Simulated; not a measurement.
# AlH3 (singlet): one geometry, many settings

Aim: run AlH3 (singlet) at one geometry under a spread of methods and options, and see what each costs and gives.

Method: the settings change from run to run; program: unnamed code, Gaussian basis.

8 further runs of the same task are left out: 3 that didn't finish, 5 set aside as unsound or not needed.

## Step 1: The geometry

The geometry is a PBE0/def2-TZVP stationary point (not a proven minimum) of the parent state, kept for this charge and spin.

4 atoms, charge 0, spin multiplicity 1.

Atoms are counted from 1 here; the program's logs count them from 0.

Bond lengths: Al1–H2 1.560 Å, Al1–H3 1.560 Å. Angles: H2–Al1–H3 167.6°.

## Step 2: HF/aug-cc-pVDZ

in.yaml reads:

```yaml
crystal:
  periodic: [false, false, false]
  atoms:
    - {symbol: Al, position_ang: [0.000000, 0.057143, 0.000000]}
    - {symbol: H, position_ang: [0.000000, 0.226182, -1.551199]}
    - {symbol: H, position_ang: [0.000000, 0.226189, 1.551197]}
    - {symbol: H, position_ang: [0.000000, -1.982029, 0.000004]}
basis:
  gaussian: {orbitals: aug-cc-pVDZ}
magnetization: {spin_polarized: false}
hamiltonian: {xc: hf}
output: {forces: true, orbitals: {seedname: orbitals}}
```

Launch:

```sh
$ dft run in.yaml --threads 1 --pin off --events-out ev --progress --plain --max-ram 2393MiB
```

Standard output:

```text
Functional definition: HF
  name "HF"
  cite "Fock, Z. Phys. 61, 126 (1930) doi:10.1007/BF01340294"
  parent pbe
  exchange = exact_x
  correlation = 0
522 factors; integrals over basis functions are off by at most 6.3e-4 eV
mean field evaluation 1: about -6627.3435 eV, gradient 9.9e0 eV
mean field evaluation 2: about -6627.3431 eV, gradient 9.9e0 eV
mean field evaluation 4: about -6627.9858 eV, gradient 4.1e-1 eV
mean field evaluation 8: about -6627.9872 eV, gradient 2.4e-5 eV
mean field -6627.98719069 eV, -243.5740366467 hartree, gradient 2.4e-5 eV, S^2 0.000000; 0 other end points of the search recorded, 0 dependent functions left out
the calculation of the forces begins
reference -6627.98719069 eV, -243.5740366467 hartree; 8, 8 occupied and 46, 46 virtual orbitals, 522 factors
Total energy: -6627.98719069 eV, -243.5740366467 hartree
Atom 0 at     0.000000     0.057143     0.000000 Å, force     0.000000    -4.708094     0.000011 eV/Å
Atom 1 at     0.000000     0.226182    -1.551199 Å, force    -0.000000     1.183446    -0.006666 eV/Å
Atom 2 at     0.000000     0.226189     1.551197 Å, force    -0.000000     1.183446     0.006661 eV/Å
Atom 3 at     0.000000    -1.982029     0.000004 Å, force    -0.000000     2.341201    -0.000005 eV/Å
Dipole moment:    -0.000000     0.755730    -0.000002 e Å
```

It took 0.27 s on 1 thread of Intel Xeon 6975P-C, shared host.

## Step 3: CASCI(4,5)/STO-3G

in.yaml: that of step 2 with these lines changed.

```diff
@@ -8,5 +8,3 @@
 basis:
-  gaussian: {orbitals: aug-cc-pVDZ}
-magnetization: {spin_polarized: false}
-hamiltonian: {xc: hf}
-output: {forces: true, orbitals: {seedname: orbitals}}
+  gaussian: {orbitals: STO-3G, fitting: {mean_field: def2-universal-jkfit}}
+correlation: {active_space: {window: {electrons: 4, orbitals: 5}, fixed_orbitals: true, states: [{multiplicity: 1, weights: [1, 0.5]}], root: 0}}
```

Launched as before.

Standard output:

```text
Functional definition: HF
  name "HF"
  cite "Fock, Z. Phys. 61, 126 (1930) doi:10.1007/BF01340294"
  parent pbe
  exchange = exact_x
  correlation = 0
182 factors; integrals over basis functions are off by at most 7.0e-3 eV
mean field evaluation 1: about -6545.4530 eV, gradient 1.6e1 eV
mean field evaluation 2: about -6546.9033 eV, gradient 2.9e0 eV
mean field evaluation 4: about -6546.9483 eV, gradient 1.1e-1 eV
mean field -6546.94843224 eV, -240.5959172039 hartree, gradient 1.5e-6 eV, S^2 0.000000; 0 other end points of the search recorded, 0 dependent functions left out
reference -6546.94843224 eV, -240.5959172039 hartree; 8, 8 occupied and 4, 4 virtual orbitals, 182 factors
state -6547.87031308 eV, -240.6297956996 hartree
state -6542.89053000 eV, -240.4467920469 hartree
Total energy: -6547.87031308 eV, -240.6297956996 hartree
```

Wall time 0.06 s (1 thread of Intel Xeon 6975P-C, shared host).

From the report: 28 determinants; active occupations (of the averaged states) 1.98, 1.59, 0.33, 0.07, 0.02.

## Step 4: MP2 on UHF/6-31++G**

in.yaml reads:

```yaml
crystal:
  periodic: [false, false, false]
  atoms:
    - {symbol: Al, position_ang: [0.000000, 0.057143, 0.000000]}
    - {symbol: H, position_ang: [0.000000, 0.226182, -1.551199]}
    - {symbol: H, position_ang: [0.000000, 0.226189, 1.551197]}
    - {symbol: H, position_ang: [0.000000, -1.982029, 0.000004]}
basis:
  gaussian: {orbitals: "6-31++G**"}
magnetization: {spin_polarized: true, initial_magnetization: 0}
correlation: {method: mp2, electrons: outside_noble_gas}
```

Same command.

Standard output:

```text
Functional definition: HF
  name "HF"
  cite "Fock, Z. Phys. 61, 126 (1930) doi:10.1007/BF01340294"
  parent pbe
  exchange = exact_x
  correlation = 0
350 factors; integrals over basis functions are off by at most 1.3e-3 eV
mean field evaluation 1: about -6626.9738 eV, gradient 7.0e0 eV
mean field evaluation 2: about -6626.9768 eV, gradient 7.0e0 eV
mean field evaluation 4: about -6627.5993 eV, gradient 2.9e-1 eV
mean field evaluation 8: about -6627.6006 eV, gradient 4.4e-5 eV
mean field -6627.60058758 eV, -243.5598292445 hartree, gradient 9.3e-7 eV, S^2 0.000000; 0 other end points of the search recorded, 0 dependent functions left out
5 core orbitals not correlated: weight in the atoms' cores, before any rotation towards them, 1.000 or more for the frozen orbitals, at most 0.000 for the correlated occupied ones
reference -6627.60058758 eV, -243.5598292445 hartree; 3, 3 occupied and 33, 33 virtual orbitals, 350 factors
second order -1.98941706 eV of doubles, -0.00000000 eV of singles
Total energy: -6629.59000464 eV, -243.6329389729 hartree
```

It took 0.18 s on 1 thread of Intel Xeon 6975P-C, shared host.

From the report: ⟨S²⟩ of the determinant 0.000 (pure singlet: 0.00).

## Step 5: MP2 on RHF/aug-cc-pVDZ

in.yaml: that of step 4 with these lines changed.

```diff
@@ -8,4 +8,4 @@
 basis:
-  gaussian: {orbitals: "6-31++G**"}
-magnetization: {spin_polarized: true, initial_magnetization: 0}
+  gaussian: {orbitals: aug-cc-pVDZ, fitting: {mean_field: def2-universal-jkfit}}
+magnetization: {spin_polarized: false}
 correlation: {method: mp2, electrons: outside_noble_gas}
```

Same command.

Standard output:

```text
Functional definition: HF
  name "HF"
  cite "Fock, Z. Phys. 61, 126 (1930) doi:10.1007/BF01340294"
  parent pbe
  exchange = exact_x
  correlation = 0
182 factors; integrals over basis functions are off by at most 5.0e-1 eV
mean field evaluation 1: about -6627.3439 eV, gradient 9.9e0 eV
mean field evaluation 2: about -6627.9502 eV, gradient 2.2e0 eV
mean field evaluation 4: about -6627.9884 eV, gradient 3.8e-2 eV
mean field -6627.98846320 eV, -243.5740834108 hartree, gradient 6.5e-7 eV, S^2 0.000000; 0 other end points of the search recorded, 0 dependent functions left out
5 core orbitals not correlated: weight in the atoms' cores, before any rotation towards them, 1.000 or more for the frozen orbitals, at most 0.000 for the correlated occupied ones
reference -6627.98846320 eV, -243.5740834108 hartree; 3, 3 occupied and 46, 46 virtual orbitals, 182 factors
second order -2.25936017 eV of doubles, -0.00000000 eV of singles
Total energy: -6630.24782338 eV, -243.6571133657 hartree
```

Wall time 0.09 s (1 thread of Intel Xeon 6975P-C, shared host).

## Step 6: BCCD on RHF/aug-cc-pVDZ

in.yaml: that of step 5 with these lines changed.

```diff
@@ -8,4 +8,5 @@
 basis:
-  gaussian: {orbitals: aug-cc-pVDZ, fitting: {mean_field: def2-universal-jkfit}}
+  gaussian: {orbitals: aug-cc-pVDZ}
 magnetization: {spin_polarized: false}
-correlation: {method: mp2, electrons: outside_noble_gas}
+correlation: {method: bccd, electrons: outside_noble_gas}
+output: {forces: true}
```

Same command.

Standard output:

```text
Functional definition: HF
  name "HF"
  cite "Fock, Z. Phys. 61, 126 (1930) doi:10.1007/BF01340294"
  parent pbe
  exchange = exact_x
  correlation = 0
522 factors; integrals over basis functions are off by at most 6.3e-4 eV
mean field evaluation 1: about -6627.3435 eV, gradient 9.9e0 eV
mean field evaluation 2: about -6627.3431 eV, gradient 9.9e0 eV
mean field evaluation 4: about -6627.9858 eV, gradient 4.1e-1 eV
mean field evaluation 8: about -6627.9872 eV, gradient 2.4e-5 eV
mean field evaluation 16: about -6627.9872 eV, gradient 7.0e-7 eV
mean field -6627.98719069 eV, -243.5740366467 hartree, gradient 7.0e-7 eV, S^2 0.000000; 0 other end points of the search recorded, 0 dependent functions left out
5 core orbitals not correlated: weight in the atoms' cores, before any rotation towards them, 1.000 or more for the frozen orbitals, at most 0.000 for the correlated occupied ones
reference -6627.98719069 eV, -243.5740366467 hartree; 3, 3 occupied and 46, 46 virtual orbitals, 522 factors
second order -2.27110202 eV of doubles, -0.00000000 eV of singles
cycle   1  -2.79353306 eV  change   -5.2e-1 eV  update   6.1e-2
cycle   2  -3.01649724 eV  change   -2.2e-1 eV  update   2.4e-2
cycle   3  -3.02097474 eV  change   -4.5e-3 eV  update   6.3e-3
cycle   4  -3.01954269 eV  change    1.4e-3 eV  update   2.4e-3
cycle   5  -3.01927177 eV  change    2.7e-4 eV  update   8.9e-4
cycle   6  -3.01906125 eV  change    2.1e-4 eV  update   3.2e-4
cycle   7  -3.01910402 eV  change   -4.3e-5 eV  update   1.5e-4
cycle   8  -3.01916522 eV  change   -6.1e-5 eV  update   6.2e-5
cycle   9  -3.01914305 eV  change    2.2e-5 eV  update   1.7e-5
cycle  10  -3.01913836 eV  change    4.7e-6 eV  update   5.8e-6
cycle  11  -3.01913804 eV  change    3.2e-7 eV  update   1.8e-6
the calculation of the forces begins
Total energy: -6631.00632873 eV, -243.6849879233 hartree
Atom 0 at     0.000000     0.057143     0.000000 Å, force     0.000000    -4.347784     0.000010 eV/Å
Atom 1 at     0.000000     0.226182    -1.551199 Å, force    -0.000000     1.089168    -0.179295 eV/Å
Atom 2 at     0.000000     0.226189     1.551197 Å, force    -0.000000     1.089169     0.179291 eV/Å
Atom 3 at     0.000000    -1.982029     0.000004 Å, force     0.000000     2.169446    -0.000005 eV/Å
Dipole moment:    -0.000000     0.679980    -0.000002 e Å
```

It took 1.1 s on 1 thread of Intel Xeon 6975P-C, shared host.

From the report: correlation -3.0191 eV; largest double amplitude 0.05.

## Step 7: BCCD(T) on UHF/def2-SVP

in.yaml: that of step 6 with these lines changed.

```diff
@@ -8,5 +8,6 @@
 basis:
-  gaussian: {orbitals: aug-cc-pVDZ}
-magnetization: {spin_polarized: false}
-correlation: {method: bccd, electrons: outside_noble_gas}
+  gaussian: {orbitals: def2-SVP}
+magnetization: {spin_polarized: true, initial_magnetization: 0}
+correlation: {method: bccd_t, electrons: valence, diis_vectors: 2}
+scf: {lower_state_search: light}
 output: {forces: true}
```

The command is unchanged.

Standard output:

```text
Functional definition: HF
  name "HF"
  cite "Fock, Z. Phys. 61, 126 (1930) doi:10.1007/BF01340294"
  parent pbe
  exchange = exact_x
  correlation = 0
313 factors; integrals over basis functions are off by at most 1.8e-3 eV
mean field evaluation 1: about -6625.2249 eV, gradient 7.1e0 eV
mean field evaluation 2: about -6625.2266 eV, gradient 7.1e0 eV
mean field evaluation 4: about -6625.8307 eV, gradient 2.9e-1 eV
mean field evaluation 8: about -6625.8315 eV, gradient 3.8e-5 eV
mean field evaluation 16: about -6623.0613 eV, gradient 3.6e0 eV
mean field evaluation 32: about -6623.3314 eV, gradient 8.9e-3 eV
mean field -6625.83153628 eV, -243.4948178082 hartree, gradient 9.1e-7 eV, S^2 0.000000; 1 other end points of the search recorded, 0 dependent functions left out
determinant -6625.83153628 eV, -243.4948178082 hartree, with singles and doubles -6628.60656148 eV, -243.5967981036 hartree
determinant -6623.33135405 eV, -243.4029378061 hartree, with singles and doubles -6625.51405666 eV, -243.4831506475 hartree
5 core orbitals not correlated: weight in the atoms' cores, before any rotation towards them, 1.000 or more for the frozen orbitals, at most 0.000 for the correlated occupied ones
reference -6625.83153628 eV, -243.4948178082 hartree; 3, 3 occupied and 25, 25 virtual orbitals, 313 factors
second order -2.09695737 eV of doubles, -0.00000000 eV of singles
cycle   1  -2.77374889 eV  change    1.3e-3 eV  update   3.6e-3
cycle   2  -2.77312436 eV  change    6.2e-4 eV  update   5.9e-4
cycle   3  -2.77293342 eV  change    1.9e-4 eV  update   2.6e-4
cycle   4  -2.77285039 eV  change    8.3e-5 eV  update   8.2e-5
cycle   5  -2.77280718 eV  change    4.3e-5 eV  update   3.7e-5
cycle   6  -2.77279514 eV  change    1.2e-5 eV  update   1.6e-5
cycle   7  -2.77279722 eV  change   -2.1e-6 eV  update   7.8e-6
cycle   8  -2.77279921 eV  change   -2.0e-6 eV  update   3.9e-6
cycle   9  -2.77280121 eV  change   -2.0e-6 eV  update   1.3e-6
cycle  10  -2.77280254 eV  change   -1.3e-6 eV  update   7.0e-7
perturbative correction -0.04137964 eV, -0.0015206736 hartree
the calculation of the forces begins
Total energy: -6628.64571845 eV, -243.5982370956 hartree
Atom 0 at     0.000000     0.057143     0.000000 Å, force     0.000000    -4.617989     0.000010 eV/Å
Atom 1 at     0.000000     0.226182    -1.551199 Å, force    -0.000000     1.129494    -0.055621 eV/Å
Atom 2 at     0.000000     0.226189     1.551197 Å, force     0.000000     1.129494     0.055616 eV/Å
Atom 3 at     0.000000    -1.982029     0.000004 Å, force    -0.000000     2.359002    -0.000005 eV/Å
Dipole moment:    -0.000000     0.679577    -0.000002 e Å
```

Wall time 1.2 s (1 thread of Intel Xeon 6975P-C, shared host).

From the report: ⟨S²⟩ of the determinant 0.000 (pure singlet: 0.00); correlation -2.8142 eV; largest double amplitude 0.09.

## Step 8: The runs in one table

Where basis and cores are those of an earlier RCCSDT(Q)/aug-cc-pVDZ run (-6631.0724 eV), and the state is the same kind, the miss against it is given.

```csv
level,correlated,functions,energy (eV),from RCCSDT(Q) (meV),time
HF/aug-cc-pVDZ,,54,-6627.9872,3085.2,0.27 s
"CASCI(4,5)/STO-3G (lowest root of an average)",,12,-6547.8703,,0.06 s
MP2 on UHF/6-31++G**,outside noble gas,41,-6629.5900,,0.18 s
MP2 on RHF/aug-cc-pVDZ,outside noble gas,54,-6630.2478,824.6,0.09 s
BCCD on RHF/aug-cc-pVDZ,outside noble gas,54,-6631.0063,66.1,1.1 s
BCCD(T) on UHF/def2-SVP,valence,33,-6628.6457,,1.2 s
```

## Step 9: Summary of results

| quantity | value |
| --- | --- |
| runs | 6 |
| quickest | CASCI(4,5)/STO-3G (lowest root of an average), 0.06 s |
| slowest | BCCD(T) on UHF/def2-SVP, 1.2 s |

In words: Total energies in different bases, with other cores or another treatment of relativity can't be set against each other. BCCD(T) on UHF/def2-SVP took 20 times as long as CASCI(4,5)/STO-3G (lowest root of an average); the jobs differ in more than the method. Among the correlated runs with a miss given, it spans +66 to +825 meV. Hartree-Fock, CASSCF and CASCI lack dynamic correlation by design.
